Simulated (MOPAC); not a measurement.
# CH (SMILES [CH]): PM6-D3H4

What is the vertical ionisation energy of CH at PM6-D3H4? 

Program for the calculation: MOPAC 23.2.5.

12 further runs of the same task are left out: 1 that didn't finish, 11 set aside as unsound or not needed.

**Experimental background.**

**Q: What was measured, and how?**

A: Both sources treat gas-phase CH. One fits rovibronic lines from laboratory and stellar spectra together [1]. The other records the C²Σ⁺–X²Π bands by pulsed cavity ring-down spectroscopy in a supersonic acetylene/argon slit-jet plasma, and fits them jointly with earlier lines [2]. Uncertainties on the fitted constants are one standard deviation. Values are for ¹²CH unless ¹³CH is named.

**Q: How long is the bond?**

A: In the X²Π ground state the equilibrium length is 1.1198 Å [1]. It is 1.1037 Å in A²Δ and 1.1637 Å in B²Σ⁻ [1]; the last appears to rest on two fitted levels, v = 0 and 1.

For C²Σ⁺ the sources disagree: 1.12777 Å [1] against 1.115798 ± 0.000017 Å [2]. The second is consistent with the equilibrium rotational constant of 14.5634 ± 0.0004 cm⁻¹ [2]. The first is the length that follows from the v = 0 constant, so it appears to be an r₀ value listed as r_e, and the shorter length is the one to compare with a computed minimum.

**Q: What are the rotational constants of the individual levels?**

A: For v = 0 they are 14.19225 ± 0.00006 cm⁻¹ in X²Π, 14.57906 ± 0.00006 cm⁻¹ in A²Δ and 12.6403 ± 0.0002 cm⁻¹ in B²Σ⁻ [1]. Ground-state ¹³CH has 14.1084 ± 0.0001 cm⁻¹ [1].

For C²Σ⁺, v = 0, the two fits give 14.25572 ± 0.00009 cm⁻¹ [1] and 14.25556 ± 0.00004 cm⁻¹ [2], the latter from a larger set of lines. The constant falls to 13.5144 ± 0.0003 cm⁻¹ in v = 1 and 12.6058 ± 0.0004 cm⁻¹ in v = 2 [2].

**Q: What are the vibrational frequencies?**

A: The ground-state fundamental lies at 2732.979 ± 0.001 cm⁻¹, and at 2725.167 ± 0.002 cm⁻¹ in ¹³CH [1]. The harmonic frequency of the ground state is 2860.92 cm⁻¹ [1]. Anharmonicity thus lowers the fundamental by 128 cm⁻¹, and a harmonic calculation is to be set against the higher figure.

The harmonic frequency is 2923.38 cm⁻¹ in A²Δ [1]. In C²Σ⁺ it is 2853.17 cm⁻¹ [1] or 2853.42 ± 0.03 cm⁻¹ [2].

**Q: What are the electronic and dissociation energies?**

A: Measured between potential minima, A²Δ lies 23148.74 cm⁻¹ above the ground state [1]. C²Σ⁺ lies 31809.64 cm⁻¹ [1] or 31809.54 ± 0.01 cm⁻¹ [2] above it. The C–X origin between the v = 0 levels is at 31791.6484 ± 0.0006 cm⁻¹ [2].

The spin-orbit constant for v = 0 is 28.143 ± 0.008 cm⁻¹ in ground-state ¹³CH and −1.102 ± 0.001 cm⁻¹ in A²Δ of ¹²CH [1].

The ground-state well depth D_e is 29374 ± 10 cm⁻¹, quoted from earlier work [1]. The dissociation energy from the lowest level, D₀, is given as 27960 ± 10 cm⁻¹ [1]. The two differ by the zero-point energy and do not appear to be independent determinations.

Sources

[1] "CH in stellar atmospheres: an extensive linelist" (2014, arXiv:1410.4005)
[2] "Cavity Ring-down UV spectroscopy of the C$^2\Sigma^+$-X$^2\Pi$ electronic transition of CH" (2019, arXiv:1905.00251)

The runs below aren't set against these values.

## 1. Starting point

The species is CH (2 atoms), meant as a doublet with charge 0. As SMILES, `[CH]`. Geometry: optimised at PM6-D3H4.

Bond lengths: C1–H2 1.075 Å.

## 2. Vibrational wavenumbers at PM6-D3H4

Input file calc.mop:

```
PM6-D3H4 UHF FORCE THERMO(200,600,200) AUX(PRECISION=9) THREADS=1


C     -0.001183 1     0.024116 1     0.011670 1
H      0.001295 1    -0.005813 1     1.086615 1
```

On the command line:

```sh
$ mopac calc.mop
```

calc.out:

```text
MOPAC v23.2.5
PM6-D3H4 CALCULATION RESULTS
[...]
           Empirical Formula: C H  =     2 atoms
      MOLECULAR POINT GROUP   :   C*v
[...]
 DIPOLE           X         Y         Z       TOTAL
 POINT-CHG.    -0.194     0.000     0.000     0.194
 HYBRID         1.624     0.000    -0.000     1.624
 SUM            1.430     0.000    -0.000     1.430
          GRADIENT NORM =   0.00897
[...]
          ZERO POINT ENERGY       3.762 KCAL/MOL
[...]
 FREQUENCY          2631.80         C 1 -- H 2        +100.0% (100.0%)    100.0%
[...]
   TEMP. (K)   PARTITION FUNCTION   H.O.F.    ENTHALPY  HEAT CAPACITY ENTROPY
                                   KCAL/MOL   CAL/MOLE    CAL/K/MOL  CAL/K/MOL
 298.00  VIB.     0.1000D+01                     0.0228     0.0010     0.0001
         ROT.     0.1321D+02                   592.1869     1.9872     7.1164
         INT.     0.1321D+02                   592.2097     1.9882     7.1165
         TRA.     0.4541D+26                  1480.4672     4.9680    33.6386
         TOT.                      141.303    2072.6768     6.9562    40.7550
 200.00  VIB.     0.1000D+01                     0.0000     0.0000     0.0000
         ROT.     0.8867D+01                   397.4409     1.9872     6.3239
[...]
           FORCE CONSTANT IN CARTESIAN COORDINATES (Millidynes/A)
    ATOM   CHEMICAL       X               Y               Z
   NUMBER   SYMBOL  FORCE CONSTANT  FORCE CONSTANT  FORCE CONSTANT
      1       C        3.794695        0.005475        0.005475
      2       H        3.794695        0.005475        0.005475
[...]
 * JOB ENDED NORMALLY *
[...]
```

Wall time 0.04 s (1 thread of Arm Neoverse N1, shared host).

## 3. The singlet cation: a single-point energy at PM6-D3H4

Input file run.mop:

```
PM6-D3H4 1SCF DISP CHARGE=1 AUX(PRECISION=6) THREADS=1
CH

C -0.001183 1 0.024116 1 0.011670 1
H 0.001295 1 -0.005813 1 1.086615 1
```

On the command line:

```sh
$ mopac run.mop
```

run.out (excerpt; [...] marks lines left out):

```text
MOPAC v23.2.5
PM6-D3H4 CALCULATION RESULTS
[...]
           Empirical Formula: C H  =     2 atoms
      MOLECULAR POINT GROUP   :   C*v
[...]
     SCF FIELD WAS ACHIEVED
[...]
                              SUM =        344.97685 KCAL/MOL = FINAL HEAT OF FORMATION
          TOTAL ENERGY            =       -121.15877 EV
          ELECTRONIC ENERGY       =       -164.94612 EV
          CORE-CORE REPULSION     =         43.78735 EV
          COSMO AREA              =         51.26 SQUARE ANGSTROMS
          COSMO VOLUME            =         34.30 CUBIC ANGSTROMS
          IONIZATION POTENTIAL    =         20.110142 EV
          HOMO LUMO ENERGIES (EV) =        -20.110 -8.775
          NO. OF FILLED LEVELS    =          2
          MOLECULAR WEIGHT        =         13.0189         POINT GROUP:  C*v
[...]
                             CARTESIAN COORDINATES
   1    C       -0.001183000     0.024116000     0.011670000
   2    H        0.001295000    -0.005813000     1.086615000
           Empirical Formula: C H  =     2 atoms
      MOLECULAR POINT GROUP   :   C*v
[...]
              NET ATOMIC CHARGES AND DIPOLE CONTRIBUTIONS
  ATOM NO.   TYPE          CHARGE      No. of ELECS.   s-Pop       p-Pop
    1          C           1.026327        2.9737     1.83284     1.14083
    2          H          -0.026327        1.0263     1.02633
 DIPOLE           X         Y         Z       TOTAL
 POINT-CHG.    -0.001     0.015    -0.536     0.536
 HYBRID         0.003    -0.040     1.451     1.452
 SUM            0.002    -0.025     0.916     0.916
[...]
 * JOB ENDED NORMALLY *
[...]
```

It took 0.04 s on 1 thread of Arm Neoverse N1, shared host.

## 4. What came out

At PM6-D3H4:

| quantity | value |
| --- | --- |
| run 2, PM6-D3H4: heat of formation | 141.3 kcal/mol |
| run 2, PM6-D3H4: harmonic wavenumber | 2632 cm⁻¹ |
| run 2, PM6-D3H4: zero-point energy | 15.7 kJ/mol |
| singlet cation: total energy | -4.45250 Eh |
| singlet cation: HOMO energy | -20.11 eV |
| singlet cation: LUMO energy | -8.78 eV |
| singlet cation: HOMO–LUMO gap | 11.33 eV |
| singlet cation: heat of formation | 345.0 kcal/mol |
| vertical ionisation energy (to the singlet cation) | 8.832 eV |

The vertical ionisation energy comes to 8.83 eV (204 kcal/mol). Only the singlet of the ionised species was computed; a triplet could lie lower. The one mode (run 2, PM6-D3H4) is real, so the shape is a minimum at this level.
